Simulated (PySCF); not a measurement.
**SiC (triplet) under other conditions**

One physical setting of the base script is moved in each run, with the edits that it forces.

Method: method and basis as typed in the scripts; program: PySCF 2.14.0.

3 further runs of the same task are left out: 3 that didn't finish.

### 1 The starting structure

SiC (triplet): 2 atoms, charge 0, spin multiplicity 3.

Bond lengths: Si1–C2 1.889 Å.

### 2 Base script

Contents of input.py:

```python
from pyscf import gto, dft

mol = gto.M(
    atom='Si 0 0 0; C 0 0 1.889',
    basis='6-311++g**',
    charge=0,
    spin=2,
    verbose=4,
)
mf = dft.UKS(mol, xc='revpbe')
mf.kernel()
mf.dip_moment()
print('orbital energies (hartree):', [e[max(0, n-3):n+3].round(4) for e, n in zip(mf.mo_energy, mol.nelec)])
```

The run is started by

```bash
OMP_NUM_THREADS=1 python input.py
```

Its log is not repeated here.

In short: E(SCF) = -327.310339 Eh, 10 cycles, ⟨S²⟩ = 2.006, μ = 2.26 D.

The bond length is a typed value, not an optimised one. The triplet is typed in the script; nothing here shows that it is the ground state.

### 3 PCM, ε = 32.6

Run 1 changes solvent: none (gas phase) → PCM, ε = 32.6.

Changes to input.py since step 2:

```diff
@@ -1,2 +1,2 @@
-from pyscf import gto, dft
+from pyscf import gto, dft, solvent
 
@@ -10,2 +10,4 @@
 mf = dft.UKS(mol, xc='revpbe')
+mf = solvent.PCM(mf)
+mf.with_solvent.eps = 32.6
 mf.kernel()
```

The run is started by

```bash
OMP_NUM_THREADS=1 python input.py
```

The program printed:

```text
PySCF version 2.14.0

[INPUT] verbose = 4
[INPUT] num. atoms = 2
[INPUT] num. electrons = 20
[INPUT] charge = 0
[INPUT] spin (= nelec alpha-beta = 2S) = 2
[INPUT] symmetry False subgroup None
[INPUT] Mole.unit = angstrom
[INPUT] Symbol           X                Y                Z      unit          X                Y                Z       unit  Magmom
[INPUT]  1 Si     0.000000000000   0.000000000000   0.000000000000 AA    0.000000000000   0.000000000000   0.000000000000 Bohr   0.0
[INPUT]  2 C      0.000000000000   0.000000000000   1.889000000000 AA    0.000000000000   0.000000000000   3.569692649303 Bohr   0.0

nuclear repulsion = 23.5314376481101
number of shells = 24
number of NR pGTOs = 84
number of NR cGTOs = 52
basis = 6-311++g**
ecp = {}

******** <class 'pyscf.solvent._attach_solvent.PCMUKS'> ********
method = PCMUKS
initial guess = minao
damping factor = 0
level_shift factor = 0
DIIS = <class 'pyscf.scf.diis.CDIIS'>
diis_start_cycle = 1
diis_space = 8
diis_damp = 0
SCF conv_tol = 1e-09
SCF conv_tol_grad = None
SCF max_cycles = 50
direct_scf = True
direct_scf_tol = 1e-13
number electrons alpha = 11  beta = 9
XC library pyscf.dft.libxc version 7.0.0
    S. Lehtola, C. Steigemann, M. J.T. Oliveira, and M. A.L. Marques.,  SoftwareX 7, 1–5 (2018)
XC functionals = revpbe
    Y. Zhang and W. Yang.,  Phys. Rev. Lett. 80, 890 (1998)
    J. P. Perdew, K. Burke, and M. Ernzerhof.,  Phys. Rev. Lett. 77, 3865 (1996)
    J. P. Perdew, K. Burke, and M. Ernzerhof.,  Phys. Rev. Lett. 78, 1396 (1997)
radial grids:
    Treutler-Ahlrichs [JCP 102, 346 (1995); DOI:10.1063/1.469408] (M4) radial grids

becke partition: Becke, JCP 88, 2547 (1988); DOI:10.1063/1.454033
pruning grids: <function nwchem_prune>
grids dens level: 3
symmetrized grids: False
atomic radii adjust function: <function treutler_atomic_radii_adjust>
small_rho_cutoff = 0
******** <class 'pyscf.solvent.pcm.PCM'> (In testing) ********

WARN: PCM is an experimental feature. It is still in testing.
Features and APIs may be changed in the future.

lebedev_order = 29 (302 grids per sphere)
eps = 32.6
frozen = False
Set gradient conv threshold to 3.16228e-05
tot grids = 33304
PCM E_diel = -2.90287909124879e-05
Solvent Energy = -2.90287909124879e-05
init E= -327.261626941241
[... the frontier-level lines of each cycle are left out ...]

PCM E_diel = -0.0147589899262062
Solvent Energy = -0.0147589899262062
cycle= 1 E= -327.302894097575  delta_E= -0.0413  |g|= 0.166  |ddm|= 0.952

PCM E_diel = -0.0244224622841932
Solvent Energy = -0.0244224622841932
cycle= 2 E= -327.097409564187  delta_E= 0.205  |g|= 0.512  |ddm|= 0.863
PCM E_diel = -0.0146178866404236
Solvent Energy = -0.0146178866404236
cycle= 3 E= -327.309271649691  delta_E= -0.212  |g|= 0.0997  |ddm|= 0.822
PCM E_diel = -0.00902276885055435
Solvent Energy = -0.00902276885055435
cycle= 4 E= -327.316741848224  delta_E= -0.00747  |g|= 0.0166  |ddm|= 0.107
PCM E_diel = -0.00894831705270356
Solvent Energy = -0.00894831705270356
cycle= 5 E= -327.316984559811  delta_E= -0.000243  |g|= 0.005  |ddm|= 0.0495
PCM E_diel = -0.00896155794105734
Solvent Energy = -0.00896155794105734
cycle= 6 E= -327.317006022427  delta_E= -2.15e-05  |g|= 0.00191  |ddm|= 0.013
PCM E_diel = -0.00890677429755217
Solvent Energy = -0.00890677429755217
cycle= 7 E= -327.317009398816  delta_E= -3.38e-06  |g|= 0.000475  |ddm|= 0.00433
PCM E_diel = -0.00887731121729604
Solvent Energy = -0.00887731121729604
cycle= 8 E= -327.317009627027  delta_E= -2.28e-07  |g|= 6.03e-05  |ddm|= 0.000918
PCM E_diel = -0.00887938226135553
Solvent Energy = -0.00887938226135553
cycle= 9 E= -327.317009630642  delta_E= -3.62e-09  |g|= 9.57e-06  |ddm|= 0.000147
PCM E_diel = -0.00887890865041636
Solvent Energy = -0.00887890865041636
cycle= 10 E= -327.317009630727  delta_E= -8.45e-11  |g|= 1.71e-06  |ddm|= 2.37e-05
PCM E_diel = -0.00887891818801494
Solvent Energy = -0.00887891818801494
Extra cycle  E= -327.31700963073  delta_E= -2.73e-12  |g|= 1.12e-06  |ddm|= 5.2e-06
converged SCF energy = -327.31700963073  <S^2> = 2.0062332  2S+1 = 3.0041526
Dipole moment(X, Y, Z, Debye): -0.00000,  0.00000, -3.50997
orbital energies (hartree): [array([-0.2407, -0.2407, -0.21  , -0.114 , -0.114 , -0.0125]), array([-0.5213, -0.3294, -0.1947, -0.1778, -0.1778, -0.0651])]
```

Wall time 3.2 s (1 thread of Arm Neoverse V2, shared host); peak memory 0.2 GiB.

Result: E(SCF) = -327.317010 Eh (-0.1815 eV from the base), 10 cycles, ⟨S²⟩ = 2.006, μ = 3.51 D.

### 4 Electric field 0.05 a.u.

Run 2 changes electric field: none → 0.05 a.u.

Changes to input.py since step 2:

```diff
@@ -10,2 +10,7 @@
 mf = dft.UKS(mol, xc='revpbe')
+field = 0.05  # electric field along z, atomic units
+h = mf.get_hcore() + field*mol.intor('int1e_r')[2]
+mf.get_hcore = lambda *args: h
+e_nuc = mol.energy_nuc() - field*mol.atom_charges() @ mol.atom_coords()[:, 2]
+mf.energy_nuc = lambda *args: e_nuc
 mf.kernel()
```

The run is started by

```bash
OMP_NUM_THREADS=1 python input.py
```

The program printed:

```text
PySCF version 2.14.0

[INPUT] verbose = 4
[INPUT] num. atoms = 2
[INPUT] num. electrons = 20
[INPUT] charge = 0
[INPUT] spin (= nelec alpha-beta = 2S) = 2
[INPUT] symmetry False subgroup None
[INPUT] Mole.unit = angstrom
[INPUT] Symbol           X                Y                Z      unit          X                Y                Z       unit  Magmom
[INPUT]  1 Si     0.000000000000   0.000000000000   0.000000000000 AA    0.000000000000   0.000000000000   0.000000000000 Bohr   0.0
[INPUT]  2 C      0.000000000000   0.000000000000   1.889000000000 AA    0.000000000000   0.000000000000   3.569692649303 Bohr   0.0

nuclear repulsion = 23.5314376481101
number of shells = 24
number of NR pGTOs = 84
number of NR cGTOs = 52
basis = 6-311++g**
ecp = {}

******** <class 'pyscf.dft.uks.UKS'> ********
method = UKS
initial guess = minao
damping factor = 0
level_shift factor = 0
DIIS = <class 'pyscf.scf.diis.CDIIS'>
diis_start_cycle = 1
diis_space = 8
diis_damp = 0
SCF conv_tol = 1e-09
SCF conv_tol_grad = None
SCF max_cycles = 50
direct_scf = True
direct_scf_tol = 1e-13
number electrons alpha = 11  beta = 9
XC library pyscf.dft.libxc version 7.0.0
    S. Lehtola, C. Steigemann, M. J.T. Oliveira, and M. A.L. Marques.,  SoftwareX 7, 1–5 (2018)
XC functionals = revpbe
    Y. Zhang and W. Yang.,  Phys. Rev. Lett. 80, 890 (1998)
    J. P. Perdew, K. Burke, and M. Ernzerhof.,  Phys. Rev. Lett. 77, 3865 (1996)
    J. P. Perdew, K. Burke, and M. Ernzerhof.,  Phys. Rev. Lett. 78, 1396 (1997)
radial grids:
    Treutler-Ahlrichs [JCP 102, 346 (1995); DOI:10.1063/1.469408] (M4) radial grids

becke partition: Becke, JCP 88, 2547 (1988); DOI:10.1063/1.454033
pruning grids: <function nwchem_prune>
grids dens level: 3
symmetrized grids: False
atomic radii adjust function: <function treutler_atomic_radii_adjust>
small_rho_cutoff = 0
Set gradient conv threshold to 3.16228e-05
tot grids = 33304
init E= -327.261649219749
[... the frontier-level lines of each cycle are left out ...]

cycle= 1 E= -326.241135039189  delta_E= 1.02  |g|= 0.762  |ddm|= 12.5

cycle= 2 E= -322.870134790809  delta_E= 3.37  |g|= 2.38  |ddm|= 12.6

cycle= 3 E= -324.677024654589  delta_E= -1.81  |g|= 1.74  |ddm|= 0.893

cycle= 4 E= -325.377599091294  delta_E= -0.701  |g|= 1.54  |ddm|= 0.427

cycle= 5 E= -325.357804859003  delta_E= 0.0198  |g|= 1.53  |ddm|= 0.0601

cycle= 6 E= -325.468761997747  delta_E= -0.111  |g|= 1.49  |ddm|= 0.0659
cycle= 7 E= -326.299841537109  delta_E= -0.831  |g|= 1.16  |ddm|= 0.487
cycle= 8 E= -326.701468645889  delta_E= -0.402  |g|= 0.922  |ddm|= 0.337
cycle= 9 E= -326.808324034741  delta_E= -0.107  |g|= 0.834  |ddm|= 0.157

cycle= 10 E= -325.941272054019  delta_E= 0.867  |g|= 0.893  |ddm|= 12.3
cycle= 11 E= -327.006810936327  delta_E= -1.07  |g|= 0.665  |ddm|= 12.3
cycle= 12 E= -327.193294446356  delta_E= -0.186  |g|= 0.464  |ddm|= 0.34
cycle= 13 E= -327.319917889053  delta_E= -0.127  |g|= 0.237  |ddm|= 0.439
cycle= 14 E= -327.333638932022  delta_E= -0.0137  |g|= 0.184  |ddm|= 8.23
cycle= 15 E= -327.37715235511  delta_E= -0.0435  |g|= 0.0863  |ddm|= 1.74
cycle= 16 E= -327.386410216316  delta_E= -0.00926  |g|= 0.0411  |ddm|= 0.519
cycle= 17 E= -327.38922949012  delta_E= -0.00282  |g|= 0.00831  |ddm|= 0.682
cycle= 18 E= -327.389326093015  delta_E= -9.66e-05  |g|= 0.00364  |ddm|= 0.0582
cycle= 19 E= -327.389368663641  delta_E= -4.26e-05  |g|= 0.000845  |ddm|= 0.144
cycle= 20 E= -327.389369225143  delta_E= -5.62e-07  |g|= 0.00125  |ddm|= 0.0503
cycle= 21 E= -327.389370491806  delta_E= -1.27e-06  |g|= 0.000682  |ddm|= 0.00396
cycle= 22 E= -327.38937115606  delta_E= -6.64e-07  |g|= 0.000291  |ddm|= 0.0103
cycle= 23 E= -327.389371247038  delta_E= -9.1e-08  |g|= 1.22e-05  |ddm|= 0.0032
cycle= 24 E= -327.389371247236  delta_E= -1.97e-10  |g|= 8.93e-06  |ddm|= 0.000391
Extra cycle  E= -327.389371244348  delta_E= 2.89e-09  |g|= 5.63e-05  |ddm|= 0.000648
converged SCF energy = -327.389371244348  <S^2> = 2.5729442  2S+1 = 3.3603239
Dipole moment(X, Y, Z, Debye):  0.00000, -0.00000, 15.11907
orbital energies (hartree): [array([-0.2926, -0.2926, -0.291 , -0.1928, -0.1771, -0.1771]), array([-0.5789, -0.3875, -0.2391, -0.224 , -0.224 , -0.2004])]
```

Wall time 3.6 s (1 thread of Arm Neoverse V2, shared host).

This run: E(SCF) = -327.389371 Eh (-2.1506 eV from the base), ⟨S²⟩ = 2.573, μ = 15.12 D (reversed against the base).

⟨S²⟩ = 2.57 against 2.00 for a pure state: the determinant is spin-contaminated. ⟨S²⟩ has changed too, so this run stands on another solution and the shift is not the field's alone.

### 5 Septet

Run 3 changes spin (2S): 2 → 6.

Changes to input.py since step 2:

```diff
@@ -6,3 +6,3 @@
     charge=0,
-    spin=2,
+    spin=6,
     verbose=4,
```

The run is started by

```bash
OMP_NUM_THREADS=1 python input.py
```

The program printed:

```text
PySCF version 2.14.0

[INPUT] verbose = 4
[INPUT] num. atoms = 2
[INPUT] num. electrons = 20
[INPUT] charge = 0
[INPUT] spin (= nelec alpha-beta = 2S) = 6
[INPUT] symmetry False subgroup None
[INPUT] Mole.unit = angstrom
[INPUT] Symbol           X                Y                Z      unit          X                Y                Z       unit  Magmom
[INPUT]  1 Si     0.000000000000   0.000000000000   0.000000000000 AA    0.000000000000   0.000000000000   0.000000000000 Bohr   0.0
[INPUT]  2 C      0.000000000000   0.000000000000   1.889000000000 AA    0.000000000000   0.000000000000   3.569692649303 Bohr   0.0

nuclear repulsion = 23.5314376481101
number of shells = 24
number of NR pGTOs = 84
number of NR cGTOs = 52
basis = 6-311++g**
ecp = {}

******** <class 'pyscf.dft.uks.UKS'> ********
method = UKS
initial guess = minao
damping factor = 0
level_shift factor = 0
DIIS = <class 'pyscf.scf.diis.CDIIS'>
diis_start_cycle = 1
diis_space = 8
diis_damp = 0
SCF conv_tol = 1e-09
SCF conv_tol_grad = None
SCF max_cycles = 50
direct_scf = True
direct_scf_tol = 1e-13
number electrons alpha = 13  beta = 7
XC library pyscf.dft.libxc version 7.0.0
    S. Lehtola, C. Steigemann, M. J.T. Oliveira, and M. A.L. Marques.,  SoftwareX 7, 1–5 (2018)
XC functionals = revpbe
    Y. Zhang and W. Yang.,  Phys. Rev. Lett. 80, 890 (1998)
    J. P. Perdew, K. Burke, and M. Ernzerhof.,  Phys. Rev. Lett. 77, 3865 (1996)
    J. P. Perdew, K. Burke, and M. Ernzerhof.,  Phys. Rev. Lett. 78, 1396 (1997)
radial grids:
    Treutler-Ahlrichs [JCP 102, 346 (1995); DOI:10.1063/1.469408] (M4) radial grids

becke partition: Becke, JCP 88, 2547 (1988); DOI:10.1063/1.454033
pruning grids: <function nwchem_prune>
grids dens level: 3
symmetrized grids: False
atomic radii adjust function: <function treutler_atomic_radii_adjust>
small_rho_cutoff = 0
Set gradient conv threshold to 3.16228e-05
tot grids = 33304
init E= -327.261597912451
[... the frontier-level lines of each cycle are left out ...]

cycle= 1 E= -327.083404445238  delta_E= 0.178  |g|= 0.177  |ddm|= 1.43

cycle= 2 E= -327.099147667579  delta_E= -0.0157  |g|= 0.143  |ddm|= 0.539

cycle= 3 E= -327.107676492711  delta_E= -0.00853  |g|= 0.0238  |ddm|= 0.19

cycle= 4 E= -327.107859338894  delta_E= -0.000183  |g|= 0.019  |ddm|= 0.0538

cycle= 5 E= -327.108117579229  delta_E= -0.000258  |g|= 0.00278  |ddm|= 0.0276

cycle= 6 E= -327.108124961474  delta_E= -7.38e-06  |g|= 0.000467  |ddm|= 0.00527

cycle= 7 E= -327.108125152542  delta_E= -1.91e-07  |g|= 0.000165  |ddm|= 0.000959

cycle= 8 E= -327.108125175544  delta_E= -2.3e-08  |g|= 1.52e-05  |ddm|= 0.000297

cycle= 9 E= -327.108125175771  delta_E= -2.26e-10  |g|= 2.87e-06  |ddm|= 3.2e-05

Extra cycle  E= -327.108125175768  delta_E= 2.05e-12  |g|= 3.65e-06  |ddm|= 1.09e-05
converged SCF energy = -327.108125175768  <S^2> = 12.001907  2S+1 = 7.0005448
Dipole moment(X, Y, Z, Debye):  0.00000,  0.00000, -0.59055
orbital energies (hartree): [array([-0.272 , -0.154 , -0.154 , -0.0304, -0.0066,  0.0235]), array([-3.5151, -3.5151, -0.4981, -0.2696, -0.1418, -0.1418])]
```

It took 1.9 s on 1 thread of Arm Neoverse V2, shared host.

This run: E(SCF) = -327.108125 Eh (+5.5025 eV from the base), 9 cycles, ⟨S²⟩ = 12.002, μ = 0.59 D.

This is not the lowest spin state: the same input with spin=2 ends 5.50 eV lower.

### 6 Lengths in bohr

Run 4 changes length unit: angstrom → bohr; bond length: 1.889 Å → 1.889 bohr.

Changes to input.py since step 2:

```diff
@@ -7,2 +7,3 @@
     spin=2,
+    unit='bohr',
     verbose=4,
```

The run is started by

```bash
OMP_NUM_THREADS=1 python input.py
```

The program printed:

```text
PySCF version 2.14.0

[INPUT] verbose = 4
[INPUT] num. atoms = 2
[INPUT] num. electrons = 20
[INPUT] charge = 0
[INPUT] spin (= nelec alpha-beta = 2S) = 2
[INPUT] symmetry False subgroup None
[INPUT] Mole.unit = bohr
[INPUT] Symbol           X                Y                Z      unit          X                Y                Z       unit  Magmom
[INPUT]  1 Si     0.000000000000   0.000000000000   0.000000000000 AA    0.000000000000   0.000000000000   0.000000000000 Bohr   0.0
[INPUT]  2 C      0.000000000000   0.000000000000   0.999615751428 AA    0.000000000000   0.000000000000   1.889000000000 Bohr   0.0

nuclear repulsion = 44.4679724722075
number of shells = 24
number of NR pGTOs = 84
number of NR cGTOs = 52
basis = 6-311++g**
ecp = {}

******** <class 'pyscf.dft.uks.UKS'> ********
method = UKS
initial guess = minao
damping factor = 0
level_shift factor = 0
DIIS = <class 'pyscf.scf.diis.CDIIS'>
diis_start_cycle = 1
diis_space = 8
diis_damp = 0
SCF conv_tol = 1e-09
SCF conv_tol_grad = None
SCF max_cycles = 50
direct_scf = True
direct_scf_tol = 1e-13
number electrons alpha = 11  beta = 9
XC library pyscf.dft.libxc version 7.0.0
    S. Lehtola, C. Steigemann, M. J.T. Oliveira, and M. A.L. Marques.,  SoftwareX 7, 1–5 (2018)
XC functionals = revpbe
    Y. Zhang and W. Yang.,  Phys. Rev. Lett. 80, 890 (1998)
    J. P. Perdew, K. Burke, and M. Ernzerhof.,  Phys. Rev. Lett. 77, 3865 (1996)
    J. P. Perdew, K. Burke, and M. Ernzerhof.,  Phys. Rev. Lett. 78, 1396 (1997)
radial grids:
    Treutler-Ahlrichs [JCP 102, 346 (1995); DOI:10.1063/1.469408] (M4) radial grids

becke partition: Becke, JCP 88, 2547 (1988); DOI:10.1063/1.454033
pruning grids: <function nwchem_prune>
grids dens level: 3
symmetrized grids: False
atomic radii adjust function: <function treutler_atomic_radii_adjust>
small_rho_cutoff = 0
Set gradient conv threshold to 3.16228e-05
tot grids = 33304
init E= -327.967398426066
[... the frontier-level lines of each cycle are left out ...]

cycle= 1 E= -325.843642535756  delta_E= 2.12  |g|= 0.861  |ddm|= 1.68

cycle= 2 E= -323.133204729339  delta_E= 2.71  |g|= 1.68  |ddm|= 16.6

cycle= 3 E= -326.18584967007  delta_E= -3.05  |g|= 0.257  |ddm|= 16.6

cycle= 4 E= -326.236647515894  delta_E= -0.0508  |g|= 0.0675  |ddm|= 1.46

cycle= 5 E= -326.239042873506  delta_E= -0.0024  |g|= 0.0367  |ddm|= 0.18

cycle= 6 E= -326.239577768219  delta_E= -0.000535  |g|= 0.00383  |ddm|= 0.0574

cycle= 7 E= -326.239594669573  delta_E= -1.69e-05  |g|= 0.00118  |ddm|= 0.0111

cycle= 8 E= -326.23959807608  delta_E= -3.41e-06  |g|= 0.000411  |ddm|= 0.0063

cycle= 9 E= -326.239598303331  delta_E= -2.27e-07  |g|= 9.32e-05  |ddm|= 0.00163

cycle= 10 E= -326.239598309429  delta_E= -6.1e-09  |g|= 3.61e-06  |ddm|= 0.000413

cycle= 11 E= -326.239598309436  delta_E= -7.84e-12  |g|= 8.06e-07  |ddm|= 1.37e-05

Extra cycle  E= -326.239598309436  delta_E= 3.98e-13  |g|= 1.51e-06  |ddm|= 5.25e-06
converged SCF energy = -326.239598309436  <S^2> = 2.003273  2S+1 = 3.0021812
Dipole moment(X, Y, Z, Debye):  0.00000, -0.00000, -2.73294
orbital energies (hartree): [array([-0.305 , -0.305 , -0.1565, -0.046 , -0.046 , -0.0045]), array([-0.5363, -0.2833, -0.2833, -0.2252, -0.0503, -0.0102])]
```

Run time: 2.1 s. Hardware: 1 thread of Arm Neoverse V2, shared host.

The length unit (bohr) was meant as a poor choice, so the numbers below may not describe SiC (triplet) as the base run means it. Result: E(SCF) = -326.239598 Eh, 11 cycles, ⟨S²⟩ = 2.003, μ = 2.73 D.

### 7 Charge +2

Run 5 changes charge: 0 → 2.

Changes to input.py since step 2:

```diff
@@ -5,3 +5,3 @@
     basis='6-311++g**',
-    charge=0,
+    charge=2,
     spin=2,
```

The run is started by

```bash
OMP_NUM_THREADS=1 python input.py
```

The program printed:

```text
PySCF version 2.14.0

[INPUT] verbose = 4
[INPUT] num. atoms = 2
[INPUT] num. electrons = 18
[INPUT] charge = 2
[INPUT] spin (= nelec alpha-beta = 2S) = 2
[INPUT] symmetry False subgroup None
[INPUT] Mole.unit = angstrom
[INPUT] Symbol           X                Y                Z      unit          X                Y                Z       unit  Magmom
[INPUT]  1 Si     0.000000000000   0.000000000000   0.000000000000 AA    0.000000000000   0.000000000000   0.000000000000 Bohr   0.0
[INPUT]  2 C      0.000000000000   0.000000000000   1.889000000000 AA    0.000000000000   0.000000000000   3.569692649303 Bohr   0.0

nuclear repulsion = 23.5314376481101
number of shells = 24
number of NR pGTOs = 84
number of NR cGTOs = 52
basis = 6-311++g**
ecp = {}

******** <class 'pyscf.dft.uks.UKS'> ********
method = UKS
initial guess = minao
damping factor = 0
level_shift factor = 0
DIIS = <class 'pyscf.scf.diis.CDIIS'>
diis_start_cycle = 1
diis_space = 8
diis_damp = 0
SCF conv_tol = 1e-09
SCF conv_tol_grad = None
SCF max_cycles = 50
direct_scf = True
direct_scf_tol = 1e-13
number electrons alpha = 10  beta = 8
XC library pyscf.dft.libxc version 7.0.0
    S. Lehtola, C. Steigemann, M. J.T. Oliveira, and M. A.L. Marques.,  SoftwareX 7, 1–5 (2018)
XC functionals = revpbe
    Y. Zhang and W. Yang.,  Phys. Rev. Lett. 80, 890 (1998)
    J. P. Perdew, K. Burke, and M. Ernzerhof.,  Phys. Rev. Lett. 77, 3865 (1996)
    J. P. Perdew, K. Burke, and M. Ernzerhof.,  Phys. Rev. Lett. 78, 1396 (1997)
radial grids:
    Treutler-Ahlrichs [JCP 102, 346 (1995); DOI:10.1063/1.469408] (M4) radial grids

becke partition: Becke, JCP 88, 2547 (1988); DOI:10.1063/1.454033
pruning grids: <function nwchem_prune>
grids dens level: 3
symmetrized grids: False
atomic radii adjust function: <function treutler_atomic_radii_adjust>
small_rho_cutoff = 0
Set gradient conv threshold to 3.16228e-05
tot grids = 33304
init E= -327.261597912451

[... the frontier-level lines of each cycle are left out ...]

cycle= 1 E= -326.226805546015  delta_E= 1.03  |g|= 0.349  |ddm|= 0.926
cycle= 2 E= -326.07837100372  delta_E= 0.148  |g|= 0.558  |ddm|= 1.18
cycle= 3 E= -326.228183104376  delta_E= -0.15  |g|= 0.345  |ddm|= 1.18
cycle= 4 E= -326.330430899835  delta_E= -0.102  |g|= 0.0374  |ddm|= 0.463
cycle= 5 E= -326.331308601484  delta_E= -0.000878  |g|= 0.0095  |ddm|= 0.085
cycle= 6 E= -326.331379806598  delta_E= -7.12e-05  |g|= 0.00345  |ddm|= 0.0198
cycle= 7 E= -326.331390585798  delta_E= -1.08e-05  |g|= 0.000825  |ddm|= 0.00755
cycle= 8 E= -326.33139134722  delta_E= -7.61e-07  |g|= 7.39e-05  |ddm|= 0.00167
cycle= 9 E= -326.331391356771  delta_E= -9.55e-09  |g|= 3e-05  |ddm|= 0.000264
cycle= 10 E= -326.331391357665  delta_E= -8.94e-10  |g|= 3.32e-06  |ddm|= 6.49e-05
Extra cycle  E= -326.331391357661  delta_E= 4.32e-12  |g|= 5.45e-06  |ddm|= 1.76e-05
converged SCF energy = -326.331391357661  <S^2> = 2.0034437  2S+1 = 3.002295

WARN: System has nonzero charge 2; the dipole moment is origin-dependent.
Location of origin: [0. 0. 0.]

Dipole moment(X, Y, Z, Debye):  0.00000,  0.00000,  5.43287
orbital energies (hartree): [array([-0.9513, -0.8316, -0.8217, -0.8109, -0.6637, -0.6553]), array([-4.1511, -1.1485, -0.8923, -0.7834, -0.742 , -0.7401])]
```

It took 1.9 s on 1 thread of Arm Neoverse V2, shared host.

Outcome: E(SCF) = -326.331391 Eh (+26.6385 eV from the base), 10 cycles, ⟨S²⟩ = 2.003.

The dipole of an ion depends on the origin.

### 8 Side by side

| run | E(SCF) (hartree) | from base (eV) | cycles | gap, α spin (eV) | SCF dipole (D) |
| --- | --- | --- | --- | --- | --- |
| base | -327.310339 | 0 | 10 | 2.41 | 2.26 |
| PCM, ε = 32.6 | -327.317010 | -0.1815 | 10 | 2.61 | 3.51 |
| electric field 0.05 a.u. | -327.389371 | -2.1506 | 24 | 2.67 | 15.12 |
| septet | -327.108125 | +5.5025 | 9 | 3.36 | 0.59 |
| lengths in bohr (poor choice) | -326.239598 | not comparable | 11 | 3.01 | 2.73 |
| charge +2 | -326.331391 | +26.6385 | 10 | 0.29 | n/a |

What this shows: A continuum solvent with ε = 32.6 lowers the energy by 0.182 eV. The septet solution found lies 5.50 eV above the base triplet at this geometry and level. Rows marked «poor choice» come from settings spoiled on purpose.
